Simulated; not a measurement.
# BH4 (doublet): PBE, r2SCAN, PBE0, B3LYP, CAM-B3LYP, wB97M-V, B2PLYP over a scan of the distance B1–H4 along a hydrogen transfer, 6-31G

How well do these functionals follow the top wave-function level for BH4 (doublet) over a scan of the distance B1–H4 along a hydrogen transfer?

The runs use an electronic-structure code, Gaussian basis; 6-31G, all electrons in the functionals, frozen cores in the correlation of double hybrids and RPA.

To be run: PBE, r2SCAN, PBE0, B3LYP, CAM-B3LYP, wB97M-V, B2PLYP, at 1.110 Å; 1.194 Å; 1.266 Å; 1.339 Å; 1.412 Å; 1.485 Å; 1.558 Å; 1.631 Å; 1.704 Å (not every functional at every point).

10 further runs of the same task are left out: 1 that didn't finish, 9 set aside as unsound or not needed.

## Step 1: The system

The geometry derives from fragments relaxed apart (PBE0/def2-TZVP) and kept rigid, so it is no stationary point. A hydrogen atom is moved between rigid fragments.

5 atoms, charge 0, spin multiplicity 2.

Atoms are counted from 1 here; the program's logs count them from 0.

Bond lengths: B1–H2 1.193 Å, B1–H3 1.193 Å, B1–H4 1.193 Å. Angles: H2–B1–H3 120.0°, H2–B1–H4 120.0°, H3–B1–H4 120.0°.

Coordinates:

```tsv
atom	x (Å)	y (Å)	z (Å)
B1	-0.1663	0.0000	0.0000
H2	-0.7630	1.0336	0.0000
H3	-0.7630	-1.0336	0.0000
H4	1.0272	0.0000	0.0000
H5	2.2827	0.0000	0.0000
```

No dispersion term is added; wB97M-V holds VV10 nonlocal correlation. B3LYP takes the VWN-RPA correlation.

The geometry shown and the zero of energy belong to the point 1.194 Å. The yardstick, UCCSD(T), and other wave-function levels (R restricted, U unrestricted, valence and pair active spaces) come from earlier runs.

## Step 2: PBE, 1.194 Å

in.yaml

```yaml
crystal:
  periodic: [false, false, false]
  atoms:
    - {symbol: B, position_ang: [-0.166306, 0.000000, 0.000000]}
    - {symbol: H, position_ang: [-0.763040, 1.033571, 0.000000]}
    - {symbol: H, position_ang: [-0.763040, -1.033571, 0.000000]}
    - {symbol: H, position_ang: [1.027159, 0.000000, 0.000000]}
    - {symbol: H, position_ang: [2.282694, 0.000000, 0.000000]}
basis:
  gaussian: {orbitals: 6-31G}
magnetization: {spin_polarized: true, initial_magnetization: 1}
hamiltonian: {xc: {name: PBE}}
output: {orbitals: {seedname: orbitals}}
```

On the command line:

```sh
$ dft run in.yaml --threads 1 --pin off --events-out ev --progress --plain --max-ram 2393MiB
```

The log of the run:

```text
Functional definition: PBE
  name "PBE"
  cite "Perdew, Burke & Ernzerhof, Phys. Rev. Lett. 77, 3865 (1996) doi:10.1103/PhysRevLett.77.3865"
  parent pbe
  parameter kappa = 0.804
  parameter beta = 0.06672455060314922
  exchange = pbe_x(kappa = kappa, mu = beta*pi^2/3)
  correlation = pbe_c(beta = beta)
254 factors; integrals over basis functions are off by at most 4.6e-4 eV
mean field evaluation 1: about -734.7532 eV, gradient 8.8e0 eV
mean field evaluation 2: about -735.0095 eV, gradient 7.0e0 eV
mean field evaluation 4: about -735.4035 eV, gradient 1.2e-1 eV
mean field evaluation 8: about -735.3863 eV, gradient 6.6e-4 eV
mean field -735.38633426 eV, -27.0249493214 hartree, gradient 1.1e-5 eV, S^2 0.751832; 0 other end points of the search recorded, 0 dependent functions left out
reference -735.38635842 eV, -27.0249502092 hartree; 5, 4 occupied and 12, 13 virtual orbitals, 254 factors
Total energy: -735.38635842 eV, -27.0249502092 hartree
```

Wall time 0.3 s (1 thread of Arm Neoverse V2, shared host).

From the report: ⟨S²⟩ of the determinant 0.752 (pure doublet: 0.75).

## Step 3: PBE, 1.266 Å

in.yaml

```yaml
crystal:
  periodic: [false, false, false]
  atoms:
    - {symbol: B, position_ang: [-0.171232, 0.000000, 0.000000]}
    - {symbol: H, position_ang: [-0.767965, 1.033571, 0.000000]}
    - {symbol: H, position_ang: [-0.767965, -1.033571, 0.000000]}
    - {symbol: H, position_ang: [1.094768, 0.000000, 0.000000]}
    - {symbol: H, position_ang: [2.277768, 0.000000, 0.000000]}
basis:
  gaussian: {orbitals: 6-31G}
magnetization: {spin_polarized: true, initial_magnetization: 1}
hamiltonian: {xc: {name: PBE}}
output: {orbitals: {seedname: orbitals}}
```

The command is unchanged.

The log of the run, cut to the lines that bear on the results:

```text
Functional definition: PBE
  name "PBE"
  cite "Perdew, Burke & Ernzerhof, Phys. Rev. Lett. 77, 3865 (1996) doi:10.1103/PhysRevLett.77.3865"
  parent pbe
[...]
254 factors; integrals over basis functions are off by at most 4.9e-4 eV
[...]
mean field -735.40545460 eV, -27.0256519809 hartree, gradient 1.9e-5 eV, S^2 0.752655; 3 other end points of the search recorded, 0 dependent functions left out
reference -735.40547869 eV, -27.0256528663 hartree; 5, 4 occupied and 12, 13 virtual orbitals, 254 factors
Total energy: -735.40547869 eV, -27.0256528663 hartree
```

Run time: 0.54 s. Hardware: 1 thread of Arm Neoverse V2, shared host.

From the report: ⟨S²⟩ of the determinant 0.753 (pure doublet: 0.75).

From 1.194 Å: -0.4 kcal/mol.

## Step 4: PBE, 1.339 Å

in.yaml

```yaml
crystal:
  periodic: [false, false, false]
  atoms:
    - {symbol: B, position_ang: [-0.176189, 0.000000, 0.000000]}
    - {symbol: H, position_ang: [-0.772923, 1.033571, 0.000000]}
    - {symbol: H, position_ang: [-0.772922, -1.033571, 0.000000]}
    - {symbol: H, position_ang: [1.162811, 0.000000, 0.000000]}
    - {symbol: H, position_ang: [2.272811, 0.000000, 0.000000]}
basis:
  gaussian: {orbitals: 6-31G}
magnetization: {spin_polarized: true, initial_magnetization: 1}
hamiltonian: {xc: {name: PBE}}
output: {orbitals: {seedname: orbitals}}
```

The command is unchanged.

The log of the run, cut to the lines that bear on the results:

```text
Functional definition: PBE
  name "PBE"
  cite "Perdew, Burke & Ernzerhof, Phys. Rev. Lett. 77, 3865 (1996) doi:10.1103/PhysRevLett.77.3865"
  parent pbe
[...]
254 factors; integrals over basis functions are off by at most 4.9e-4 eV
[...]
mean field -735.37649138 eV, -27.0245876023 hartree, gradient 2.6e-5 eV, S^2 0.753638; 3 other end points of the search recorded, 0 dependent functions left out
reference -735.37651545 eV, -27.0245884867 hartree; 5, 4 occupied and 12, 13 virtual orbitals, 254 factors
Total energy: -735.37651545 eV, -27.0245884867 hartree
```

Run time: 0.54 s. Hardware: 1 thread of Arm Neoverse V2, shared host.

From the report: ⟨S²⟩ of the determinant 0.754 (pure doublet: 0.75).

From 1.194 Å: +0.2 kcal/mol.

## Step 5: PBE, 1.412 Å

in.yaml

```yaml
crystal:
  periodic: [false, false, false]
  atoms:
    - {symbol: B, position_ang: [-0.181146, 0.000000, 0.000000]}
    - {symbol: H, position_ang: [-0.777880, 1.033571, 0.000000]}
    - {symbol: H, position_ang: [-0.777880, -1.033571, 0.000000]}
    - {symbol: H, position_ang: [1.230854, 0.000000, 0.000000]}
    - {symbol: H, position_ang: [2.267854, 0.000000, 0.000000]}
basis:
  gaussian: {orbitals: 6-31G}
magnetization: {spin_polarized: true, initial_magnetization: 1}
hamiltonian: {xc: {name: PBE}}
output: {orbitals: {seedname: orbitals}}
```

Launched as before.

The log of the run, cut to the lines that bear on the results:

```text
Functional definition: PBE
  name "PBE"
  cite "Perdew, Burke & Ernzerhof, Phys. Rev. Lett. 77, 3865 (1996) doi:10.1103/PhysRevLett.77.3865"
  parent pbe
[...]
254 factors; integrals over basis functions are off by at most 4.8e-4 eV
[...]
mean field -735.33785674 eV, -27.0231678054 hartree, gradient 2.7e-5 eV, S^2 0.754510; 5 other end points of the search recorded, 0 dependent functions left out
reference -735.33788076 eV, -27.0231686880 hartree; 5, 4 occupied and 12, 13 virtual orbitals, 254 factors
Total energy: -735.33788076 eV, -27.0231686880 hartree
```

Wall time 0.57 s (1 thread of Arm Neoverse V2, shared host).

From the report: ⟨S²⟩ of the determinant 0.755 (pure doublet: 0.75).

From 1.194 Å: +1.1 kcal/mol.

## Step 6: r2SCAN, 1.194 Å

in.yaml

```yaml
crystal:
  periodic: [false, false, false]
  atoms:
    - {symbol: B, position_ang: [-0.166306, 0.000000, 0.000000]}
    - {symbol: H, position_ang: [-0.763040, 1.033571, 0.000000]}
    - {symbol: H, position_ang: [-0.763040, -1.033571, 0.000000]}
    - {symbol: H, position_ang: [1.027159, 0.000000, 0.000000]}
    - {symbol: H, position_ang: [2.282694, 0.000000, 0.000000]}
basis:
  gaussian: {orbitals: 6-31G}
magnetization: {spin_polarized: true, initial_magnetization: 1}
hamiltonian: {xc: {name: r2SCAN}}
output: {forces: true}
```

Launched as before.

The log of the run:

```text
Functional definition: r2SCAN
  name "r2SCAN"
  cite "Furness, Kaplan, Ning, Perdew & Sun, J. Phys. Chem. Lett. 11, 8208 (2020) doi:10.1021/acs.jpclett.0c02405"
  cite "Furness, Kaplan, Ning, Perdew & Sun, J. Phys. Chem. Lett. 11, 9248 (2020) doi:10.1021/acs.jpclett.0c03077"
  parent r2scan
  parameter k0 = 0.174
  parameter k1 = 0.065
  parameter a1 = 4.9479
  exchange = r2scan_x(k0 = k0, k1 = k1, a1 = a1)
  correlation = r2scan_c
254 factors; integrals over basis functions are off by at most 4.6e-4 eV
mean field evaluation 1: about -735.9350 eV, gradient 7.0e0 eV
mean field evaluation 2: about -736.2084 eV, gradient 4.4e0 eV
mean field evaluation 4: about -736.3660 eV, gradient 8.7e-2 eV
mean field evaluation 8: about -736.3498 eV, gradient 3.4e-3 eV
mean field -736.34981747 eV, -27.0603566763 hartree, gradient 4.7e-5 eV, S^2 0.753530; 0 other end points of the search recorded, 0 dependent functions left out
the calculation of the forces begins
reference -736.34982359 eV, -27.0603569012 hartree; 5, 4 occupied and 12, 13 virtual orbitals, 254 factors
Total energy: -736.34982359 eV, -27.0603569012 hartree
Atom 0 at    -0.166306     0.000000     0.000000 Å, force    -1.350807    -0.000000     0.000000 eV/Å
Atom 1 at    -0.763040     1.033571     0.000000 Å, force     0.040583     0.071434    -0.000000 eV/Å
Atom 2 at    -0.763040    -1.033571     0.000000 Å, force     0.040583    -0.071434    -0.000000 eV/Å
Atom 3 at     1.027159     0.000000     0.000000 Å, force     0.606066     0.000000     0.000000 eV/Å
Atom 4 at     2.282694     0.000000     0.000000 Å, force     0.663575     0.000000    -0.000000 eV/Å
Dipole moment:    -0.136645     0.000000    -0.000000 e Å
```

It took 0.81 s on 1 thread of Arm Neoverse V2, shared host.

From the report: ⟨S²⟩ of the determinant 0.754 (pure doublet: 0.75).

## Step 7: r2SCAN, 1.266 Å

in.yaml

```yaml
crystal:
  periodic: [false, false, false]
  atoms:
    - {symbol: B, position_ang: [-0.171232, 0.000000, 0.000000]}
    - {symbol: H, position_ang: [-0.767965, 1.033571, 0.000000]}
    - {symbol: H, position_ang: [-0.767965, -1.033571, 0.000000]}
    - {symbol: H, position_ang: [1.094768, 0.000000, 0.000000]}
    - {symbol: H, position_ang: [2.277768, 0.000000, 0.000000]}
basis:
  gaussian: {orbitals: 6-31G}
magnetization: {spin_polarized: true, initial_magnetization: 1}
hamiltonian: {xc: {name: r2SCAN}}
output: {forces: true}
```

Same command.

The log of the run:

```text
Functional definition: r2SCAN
  name "r2SCAN"
  cite "Furness, Kaplan, Ning, Perdew & Sun, J. Phys. Chem. Lett. 11, 8208 (2020) doi:10.1021/acs.jpclett.0c02405"
  cite "Furness, Kaplan, Ning, Perdew & Sun, J. Phys. Chem. Lett. 11, 9248 (2020) doi:10.1021/acs.jpclett.0c03077"
  parent r2scan
  parameter k0 = 0.174
  parameter k1 = 0.065
  parameter a1 = 4.9479
  exchange = r2scan_x(k0 = k0, k1 = k1, a1 = a1)
  correlation = r2scan_c
254 factors; integrals over basis functions are off by at most 4.9e-4 eV
mean field evaluation 1: about -735.9823 eV, gradient 6.4e0 eV
mean field evaluation 2: about -736.2410 eV, gradient 3.9e0 eV
mean field evaluation 4: about -736.3679 eV, gradient 1.1e-1 eV
mean field evaluation 8: about -736.3518 eV, gradient 4.6e-3 eV
mean field -736.35183409 eV, -27.0604307857 hartree, gradient 5.3e-5 eV, S^2 0.755112; 0 other end points of the search recorded, 0 dependent functions left out
the calculation of the forces begins
reference -736.35184019 eV, -27.0604310096 hartree; 5, 4 occupied and 12, 13 virtual orbitals, 254 factors
Total energy: -736.35184019 eV, -27.0604310096 hartree
Atom 0 at    -0.171232     0.000000     0.000000 Å, force    -0.290741    -0.000000     0.000000 eV/Å
Atom 1 at    -0.767965     1.033571     0.000000 Å, force     0.076146     0.097968    -0.000000 eV/Å
Atom 2 at    -0.767965    -1.033571     0.000000 Å, force     0.076146    -0.097968    -0.000000 eV/Å
Atom 3 at     1.094768     0.000000     0.000000 Å, force    -0.428328    -0.000000    -0.000000 eV/Å
Atom 4 at     2.277768     0.000000     0.000000 Å, force     0.566777    -0.000000     0.000000 eV/Å
Dipole moment:    -0.156179    -0.000000    -0.000000 e Å
```

Run time: 0.81 s. Hardware: 1 thread of Arm Neoverse V2, shared host.

From the report: ⟨S²⟩ of the determinant 0.755 (pure doublet: 0.75).

From 1.194 Å: 0.0 kcal/mol.

## Step 8: r2SCAN, 1.339 Å

in.yaml

```yaml
crystal:
  periodic: [false, false, false]
  atoms:
    - {symbol: B, position_ang: [-0.176189, 0.000000, 0.000000]}
    - {symbol: H, position_ang: [-0.772923, 1.033571, 0.000000]}
    - {symbol: H, position_ang: [-0.772922, -1.033571, 0.000000]}
    - {symbol: H, position_ang: [1.162811, 0.000000, 0.000000]}
    - {symbol: H, position_ang: [2.272811, 0.000000, 0.000000]}
basis:
  gaussian: {orbitals: 6-31G}
magnetization: {spin_polarized: true, initial_magnetization: 1}
hamiltonian: {xc: {name: r2SCAN}}
```

Same command.

The log of the run, cut to the lines that bear on the results:

```text
Functional definition: r2SCAN
  name "r2SCAN"
  cite "Furness, Kaplan, Ning, Perdew & Sun, J. Phys. Chem. Lett. 11, 8208 (2020) doi:10.1021/acs.jpclett.0c02405"
  cite "Furness, Kaplan, Ning, Perdew & Sun, J. Phys. Chem. Lett. 11, 9248 (2020) doi:10.1021/acs.jpclett.0c03077"
  parent r2scan
[...]
254 factors; integrals over basis functions are off by at most 4.9e-4 eV
[...]
mean field -736.30343611 eV, -27.0586521928 hartree, gradient 5.8e-5 eV, S^2 0.757146; 0 other end points of the search recorded, 0 dependent functions left out
reference -736.30344217 eV, -27.0586524155 hartree; 5, 4 occupied and 12, 13 virtual orbitals, 254 factors
Total energy: -736.30344217 eV, -27.0586524155 hartree
```

It took 0.72 s on 1 thread of Arm Neoverse V2, shared host.

From the report: ⟨S²⟩ of the determinant 0.757 (pure doublet: 0.75).

From 1.194 Å: +1.1 kcal/mol.

## Step 9: r2SCAN, 1.412 Å

in.yaml

```yaml
crystal:
  periodic: [false, false, false]
  atoms:
    - {symbol: B, position_ang: [-0.181146, 0.000000, 0.000000]}
    - {symbol: H, position_ang: [-0.777880, 1.033571, 0.000000]}
    - {symbol: H, position_ang: [-0.777880, -1.033571, 0.000000]}
    - {symbol: H, position_ang: [1.230854, 0.000000, 0.000000]}
    - {symbol: H, position_ang: [2.267854, 0.000000, 0.000000]}
basis:
  gaussian: {orbitals: 6-31G}
magnetization: {spin_polarized: true, initial_magnetization: 1}
hamiltonian: {xc: {name: r2SCAN}}
```

The command is unchanged.

The log of the run, cut to the lines that bear on the results:

```text
Functional definition: r2SCAN
  name "r2SCAN"
  cite "Furness, Kaplan, Ning, Perdew & Sun, J. Phys. Chem. Lett. 11, 8208 (2020) doi:10.1021/acs.jpclett.0c02405"
  cite "Furness, Kaplan, Ning, Perdew & Sun, J. Phys. Chem. Lett. 11, 9248 (2020) doi:10.1021/acs.jpclett.0c03077"
  parent r2scan
[...]
254 factors; integrals over basis functions are off by at most 4.8e-4 eV
[...]
mean field -736.24827110 eV, -27.0566249161 hartree, gradient 5.0e-5 eV, S^2 0.759175; 1 other end points of the search recorded, 0 dependent functions left out
reference -736.24827712 eV, -27.0566251371 hartree; 5, 4 occupied and 12, 13 virtual orbitals, 254 factors
Total energy: -736.24827712 eV, -27.0566251371 hartree
```

Run time: 0.77 s. Hardware: 1 thread of Arm Neoverse V2, shared host.

From the report: ⟨S²⟩ of the determinant 0.759 (pure doublet: 0.75).

From 1.194 Å: +2.3 kcal/mol.

## Step 10: PBE0, 1.194 Å

in.yaml

```yaml
crystal:
  periodic: [false, false, false]
  atoms:
    - {symbol: B, position_ang: [-0.166306, 0.000000, 0.000000]}
    - {symbol: H, position_ang: [-0.763040, 1.033571, 0.000000]}
    - {symbol: H, position_ang: [-0.763040, -1.033571, 0.000000]}
    - {symbol: H, position_ang: [1.027159, 0.000000, 0.000000]}
    - {symbol: H, position_ang: [2.282694, 0.000000, 0.000000]}
basis:
  gaussian: {orbitals: 6-31G}
magnetization: {spin_polarized: true, initial_magnetization: 1}
hamiltonian: {xc: {name: PBE0}}
output: {forces: true, orbitals: {seedname: orbitals}}
```

Same command.

The log of the run:

```text
Functional definition: PBE0
  name "PBE0"
  cite "Adamo & Barone, J. Chem. Phys. 110, 6158 (1999) doi:10.1063/1.478522"
  cite "Perdew, Burke & Ernzerhof, Phys. Rev. Lett. 77, 3865 (1996) doi:10.1103/PhysRevLett.77.3865"
  parent pbe
  parameter a = 0.25
  parameter kappa = 0.804
  parameter beta = 0.06672455060314922
  exchange = (1 - a)*pbe_x(kappa = kappa, mu = beta*pi^2/3) + a*exact_x
  correlation = pbe_c(beta = beta)
254 factors; integrals over basis functions are off by at most 4.6e-4 eV
mean field evaluation 1: about -735.4420 eV, gradient 5.6e0 eV
mean field evaluation 2: about -735.6889 eV, gradient 2.6e0 eV
mean field evaluation 4: about -735.7539 eV, gradient 1.2e-1 eV
mean field evaluation 8: about -735.7394 eV, gradient 3.1e-3 eV
mean field -735.73938531 eV, -27.0379237082 hartree, gradient 3.1e-5 eV, S^2 0.752835; 0 other end points of the search recorded, 0 dependent functions left out
the calculation of the forces begins
reference -735.73940354 eV, -27.0379243781 hartree; 5, 4 occupied and 12, 13 virtual orbitals, 254 factors
Total energy: -735.73940354 eV, -27.0379243781 hartree
Atom 0 at    -0.166306     0.000000     0.000000 Å, force    -1.255164     0.000000    -0.000000 eV/Å
Atom 1 at    -0.763040     1.033571     0.000000 Å, force     0.023918     0.076443     0.000000 eV/Å
Atom 2 at    -0.763040    -1.033571     0.000000 Å, force     0.023918    -0.076443     0.000000 eV/Å
Atom 3 at     1.027159     0.000000     0.000000 Å, force     0.473883     0.000000     0.000000 eV/Å
Atom 4 at     2.282694     0.000000     0.000000 Å, force     0.733444    -0.000000     0.000000 eV/Å
Dipole moment:    -0.122656     0.000000    -0.000000 e Å
```

It took 0.36 s on 1 thread of Arm Neoverse V2, shared host.

From the report: ⟨S²⟩ of the determinant 0.753 (pure doublet: 0.75).

## Step 11: PBE0, 1.266 Å

in.yaml

```yaml
crystal:
  periodic: [false, false, false]
  atoms:
    - {symbol: B, position_ang: [-0.171232, 0.000000, 0.000000]}
    - {symbol: H, position_ang: [-0.767965, 1.033571, 0.000000]}
    - {symbol: H, position_ang: [-0.767965, -1.033571, 0.000000]}
    - {symbol: H, position_ang: [1.094768, 0.000000, 0.000000]}
    - {symbol: H, position_ang: [2.277768, 0.000000, 0.000000]}
basis:
  gaussian: {orbitals: 6-31G}
magnetization: {spin_polarized: true, initial_magnetization: 1}
hamiltonian: {xc: {name: PBE0}}
output: {forces: true, orbitals: {seedname: orbitals}}
```

Same command.

The log of the run:

```text
Functional definition: PBE0
  name "PBE0"
  cite "Adamo & Barone, J. Chem. Phys. 110, 6158 (1999) doi:10.1063/1.478522"
  cite "Perdew, Burke & Ernzerhof, Phys. Rev. Lett. 77, 3865 (1996) doi:10.1103/PhysRevLett.77.3865"
  parent pbe
  parameter a = 0.25
  parameter kappa = 0.804
  parameter beta = 0.06672455060314922
  exchange = (1 - a)*pbe_x(kappa = kappa, mu = beta*pi^2/3) + a*exact_x
  correlation = pbe_c(beta = beta)
254 factors; integrals over basis functions are off by at most 4.9e-4 eV
mean field evaluation 1: about -735.4660 eV, gradient 5.1e0 eV
mean field evaluation 2: about -735.6933 eV, gradient 2.3e0 eV
mean field evaluation 4: about -735.7475 eV, gradient 1.3e-1 eV
mean field evaluation 8: about -735.7334 eV, gradient 1.1e-3 eV
mean field -735.73344649 eV, -27.0377054603 hartree, gradient 3.7e-5 eV, S^2 0.754348; 0 other end points of the search recorded, 0 dependent functions left out
the calculation of the forces begins
reference -735.73346466 eV, -27.0377061282 hartree; 5, 4 occupied and 12, 13 virtual orbitals, 254 factors
Total energy: -735.73346466 eV, -27.0377061282 hartree
Atom 0 at    -0.171232     0.000000     0.000000 Å, force    -0.209375     0.000000    -0.000000 eV/Å
Atom 1 at    -0.767965     1.033571     0.000000 Å, force     0.065579     0.101868     0.000000 eV/Å
Atom 2 at    -0.767965    -1.033571     0.000000 Å, force     0.065579    -0.101868     0.000000 eV/Å
Atom 3 at     1.094768     0.000000     0.000000 Å, force    -0.514813     0.000000     0.000000 eV/Å
Atom 4 at     2.277768     0.000000     0.000000 Å, force     0.593030    -0.000000     0.000000 eV/Å
Dipole moment:    -0.149002    -0.000000    -0.000000 e Å
```

Wall time 0.39 s (1 thread of Arm Neoverse V2, shared host).

From the report: ⟨S²⟩ of the determinant 0.754 (pure doublet: 0.75).

From 1.194 Å: +0.1 kcal/mol.

The fields below are evaluated on a grid from the run's orbitals.

Frontier orbitals at PBE0/6-31G (alpha spin), with the share of their density that lies nearest to each atom:

```tsv
orbital	energy (eV)	lies on
HOMO-1	-10.17	H2, H3 about 38 % each; B1 21 %
HOMO	-6.39	H5 58 %; B1 19 %; H4 14 %
LUMO	-2.02	B1 62 %; H2, H3 about 14 % each; H4 10 %
```

ELF in a plane through or near 5 of the atoms.

Ten even steps from '0' (0.00) to '9' (1.00):
```
0000000000000000000000000000
0000000000000000000000000000
0000000000000000000000000000
0000000037774100000000000000
0000000589998300000000000000
0000005999999510000122000000
0000007999999631000467410000
0000006999999755423899972000
0000002479985589866999996000
0000000247746289977999998100
0000000247746289977999998100
0000002479984589866999996000
0000006999999755423899972000
0000007999999631000467410000
0000005999999510000122000000
0000000589998300000000000000
0000000037774100000000000000
0000000000000000000000000000
0000000000000000000000000000
0000000000000000000000000000
```
The map spans 9.1 Å across and 7.3 Å up, centred on the molecule. Atoms in the plane (x, y in Å): B1 (-0.5, 0.0), H2 (-1.1, 1.0), H3 (-1.1, -1.0), H4 (0.8, 0.0), H5 (1.9, 0.0).

log10 of the density (e/Å³) in the same plane.

Ten even steps from '0' (-4.0) to '9' (1.1):
```
0000000000000000000000000000
0000000000000000000000000000
0000000011221100000000000000
0000001223333221000000000000
0000002334444332111111000000
0000013446665544333332210000
0000123456776554444443321000
0000123467887666555555432100
0000123457777777766666543200
0000123456789877777776543200
0000123456789877777776543200
0000123457777777766666543200
0000123467887666555555432100
0000123456776554444443321000
0000013446665544333332210000
0000002334444332111111000000
0000001223333221000000000000
0000000011221100000000000000
0000000000000000000000000000
0000000000000000000000000000
```
The map spans 9.1 Å across and 7.3 Å up, centred on the molecule. Atoms in the plane (x, y in Å): B1 (-0.5, 0.0), H2 (-1.1, 1.0), H3 (-1.1, -1.0), H4 (0.8, 0.0), H5 (1.9, 0.0).

On the surface of density 0.002 e/bohr³ the electrostatic potential runs from -0.39 to 1.93 V.

The spin density lies nearest to H5 70 %; B1 16 %; H4 9 %.

[end of part 1 of 3]
